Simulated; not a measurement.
Chalcopyrite ZnSiP2 was calculated with PBE (plane waves, PAW).

Run with plane-wave cutoff 500 eV, 8×8×8 k mesh, gaussian smearing 0.02 eV, scalar-relativistic PAW data made under PBE.

Cell (relaxed at this level):

```
ZnP2Si
1.0
   -2.70983     2.70983     5.26698
    2.70983    -2.70983     5.26698
    2.70983     2.70983    -5.26698
Zn Si P
2 2 4
Direct
  0.00000   0.00000   0.00000
  0.75000   0.25000   0.50000
  0.50000   0.50000   0.00000
  0.25000   0.75000   0.50000
  0.87500   0.85771   0.48271
  0.14229   0.62500   0.01729
  0.37500   0.39229   0.51729
  0.60771   0.12500   0.98271
```

Predict the band gap.


* **band gap**: 1.35 eV (on the SCF k mesh)

Measured, for comparison: band gap 2.1 eV (temperature not stated, no zero-point or thermal correction, single crystal, optical, our sources range from 2.07 to 2.30; as tabulated in Martinez et al. (2015), arXiv:1506.05371). Computed (rounded) less measured: band gap -0.75 eV (-0.72 eV to -0.95 eV over the range).

The result took very roughly 2.4 core-minutes.
